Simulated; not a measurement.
Results of r²SCAN+rVV10 (PAW) for rock-salt SrTe.

Settings: plane-wave cutoff 560 eV, 10×10×10 k mesh, Fermi–Dirac smearing 0.01 eV, scalar-relativistic PAW data made under PBE.

Cell (relaxed at this level):

Space group Fm-3m (No. 225); a = 6.666 Å, b = 6.666 Å, c = 6.666 Å, α = 90.00°, β = 90.00°, γ = 90.00°

| atom | site | symmetry | x | y | z |
|---|---|---|---|---|---|
| Sr | 4a | m-3m | 0.0000 | 0.0000 | 0.0000 |
| Te | 4b | m-3m | 0.5000 | 0.5000 | 0.5000 |
(The calculation used a cell of 2 atoms; values per cell refer to that cell.)

Task: Estimate the pressure derivative B′ of the bulk modulus, bulk modulus B0, band gap and direct gap at Γ that the calculation returns.

Result: 
pressure derivative B′ of the bulk modulus: 4.2
bulk modulus B0: 36.6 GPa
band gap: 2.08 eV
direct gap at Γ: 3.55 eV

Measured, for comparison: bulk modulus 39.5 GPa (temperature not stated, no zero-point or thermal correction; as tabulated in Roshan et al. (2021), arXiv:2110.13857). Computed (rounded) less measured: bulk modulus -7 %.

Spin–orbit coupling is not included; with these elements it can move the gap by several tenths of an eV or more.

Static lattice: no zero-point or thermal effects.

Cost on a shared machine: about 90 core-seconds (a rough figure).
